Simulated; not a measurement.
CH$_{2}$Cl$_{2}$F (charge -1), closed shell: a saddle search.

in.yaml

```yaml
crystal:
  periodic: [false, false, false]
  atoms:
    - {symbol: Cl, position_ang: [-1.404900, -1.727000, -0.018500]}
    - {symbol: C, position_ang: [0.005600, -0.001400, -0.020100]}
    - {symbol: F, position_ang: [0.341600, -0.106400, -1.285800]}
    - {symbol: Cl, position_ang: [1.300100, 1.759200, 0.411900]}
    - {symbol: H, position_ang: [0.591500, -0.544500, 0.693800]}
    - {symbol: H, position_ang: [-0.833900, 0.620100, 0.218800]}
basis:
  gaussian: {orbitals: def2-SVPD}
total_charge: -1
hamiltonian: {xc: pbe0, dispersion: d4}
saddle:
  max_steps: 4
  mode_guess:
    - [-0.2153, -0.2366, 0.0659]
    - [0.5222, 0.6729, 0.0829]
    - [0.0472, 0.0608, 0.0074]
    - [-0.1641, -0.2522, -0.1262]
    - [-0.0951, -0.1224, -0.0151]
    - [-0.0950, -0.1225, -0.0150]
```

Run by:

```bash
dft run in.yaml --threads 4 --pin off --events-out ev --progress --plain --max-ram 9574MiB
```

Output of the program:

```
Functional definition: PBE0
  name "PBE0"
  cite "Adamo & Barone, J. Chem. Phys. 110, 6158 (1999) doi:10.1063/1.478522"
  cite "Perdew, Burke & Ernzerhof, Phys. Rev. Lett. 77, 3865 (1996) doi:10.1103/PhysRevLett.77.3865"
  parent pbe
  parameter a = 0.25
  parameter kappa = 0.804
  parameter beta = 0.06672455060314922
  exchange = (1 - a)*pbe_x(kappa = kappa, mu = beta*pi^2/3) + a*exact_x
  correlation = pbe_c(beta = beta)
1148 factors; integrals over basis functions are off by at most 2.1e-4 eV
mean field evaluation 1: about -28809.3230 eV, gradient 2.8e1 eV
mean field evaluation 2: about -28807.2098 eV, gradient 4.3e1 eV
mean field evaluation 4: about -28811.1782 eV, gradient 2.2e0 eV
mean field evaluation 8: about -28811.2041 eV, gradient 5.1e-2 eV
mean field evaluation 16: about -28811.2041 eV, gradient 9.7e-6 eV
mean field -28811.20411820 eV, -1058.7922224083 hartree, gradient 9.7e-6 eV, S^2 0.000000; 0 other end points of the search recorded, 0 dependent functions left out
the calculation of the forces begins
reference -28811.20415006 eV, -1058.7922235791 hartree; 26, 26 occupied and 87, 87 virtual orbitals, 1148 factors
these checks for a lower state are left out or cut short: stability, starts, cluster_reference, orbital_swaps, neighbouring_geometries, increment
1148 factors; integrals over basis functions are off by at most 2.1e-4 eV
mean field -28811.20468996 eV, -1058.7922434202 hartree, gradient 8.6e-7 eV, S^2 0.000000; 0 other end points of the search recorded, 0 dependent functions left out
the calculation of the forces begins
reference -28811.20472182 eV, -1058.7922445910 hartree; 26, 26 occupied and 87, 87 virtual orbitals, 1148 factors
these checks for a lower state are left out or cut short: stability, starts, cluster_reference, orbital_swaps, neighbouring_geometries, increment
1148 factors; integrals over basis functions are off by at most 2.1e-4 eV
mean field -28811.20168216 eV, -1058.7921328856 hartree, gradient 8.5e-7 eV, S^2 0.000000; 0 other end points of the search recorded, 0 dependent functions left out
the calculation of the forces begins
reference -28811.20171400 eV, -1058.7921340557 hartree; 26, 26 occupied and 87, 87 virtual orbitals, 1148 factors
saddle step   1: F+E_penalty+E_count = -28811.30589896 eV  max|allowed force component| = 6.355e-1 eV/Å  curvature = -10.3669 eV/Å²  mode residual = 5.50e-1 eV/Å²  Δτ_max = 0.0000 Å  (1 rotations, 3 force calls, 68 SCF iters)  cluster: 3 rotations left out, max|force component along them| = 1.052e-8 eV/Å
saddle step   2: F+E_penalty+E_count = -28811.37954922 eV  max|allowed force component| = 3.193e-1 eV/Å  curvature = -9.1049 eV/Å²  mode residual = 9.80e-1 eV/Å²  Δτ_max = 0.0594 Å  (1 rotations, 3 force calls, 71 SCF iters)  cluster: 3 rotations left out, max|force component along them| = 7.265e-10 eV/Å
saddle step   3: F+E_penalty+E_count = -28811.40636863 eV  max|allowed force component| = 1.835e-1 eV/Å  curvature = -8.1463 eV/Å²  mode residual = 1.22e0 eV/Å²  Δτ_max = 0.0677 Å  (1 rotations, 3 force calls, 71 SCF iters)  cluster: 3 rotations left out, max|force component along them| = 4.233e-9 eV/Å
saddle step   4: F+E_penalty+E_count = -28811.40903732 eV  max|allowed force component| = 1.604e-1 eV/Å  curvature = -7.9995 eV/Å²  mode residual = 9.26e-1 eV/Å²  Δτ_max = 0.0210 Å  (1 rotations, 3 force calls, 72 SCF iters)  cluster: 3 rotations left out, max|force component along them| = 1.183e-9 eV/Å
Error: the saddle search did not converge after 4 steps: max|allowed force component| = 1.60e-1 eV/Å (threshold 5.0e-2). At the last step the curvature along the mode is -8.000 eV/Å² (extrapolated from the last rotation, not read by a force call), negative, as on the way to a saddle point. To go on, set a larger `saddle.max_steps` (a set value also replaces the default of 250 for a search that goes on from a second negative curvature), or search again from the last step's geometry and mode. Where this run's directory can be resumed (`checkpoint.write`), a resume goes on for up to `saddle.max_steps` more
F+E_penalty+E_count at the last step = -28811.40903732 eV
to start another search from the last step: its geometry and its mode (saddle.mode_guess, Cartesian):
  atoms:
    - { symbol: Cl, position_ang: [-1.49867636, -1.81886107, 0.03770307] }
    - { symbol: C, position_ang: [0.01685173, -0.00532396, -0.06367321] }
    - { symbol: F, position_ang: [0.35054649, -0.10916923, -1.31931348] }
    - { symbol: Cl, position_ang: [1.35778803, 1.86258707, 0.49226439] }
    - { symbol: H, position_ang: [0.60169261, -0.54876495, 0.66479226] }
    - { symbol: H, position_ang: [-0.82820250, 0.61953215, 0.18832697] }
  mode_guess:
    - [-0.22878658, -0.25220526, 0.06814663]
    - [0.51505933, 0.66200271, 0.07883761]
    - [0.05731593, 0.07557726, 0.01322576]
    - [-0.17778024, -0.27221165, -0.13403123]
    - [-0.08427257, -0.10548150, -0.01361185]
    - [-0.08153587, -0.10768157, -0.01256692]


[the SCF lines of later steps are left out]
```

Hardware: 4 CPU threads of an Arm Neoverse V2, shared host. Wall time about 12 s.


The run did not converge within its limit. Four steps were allowed, too few from this start.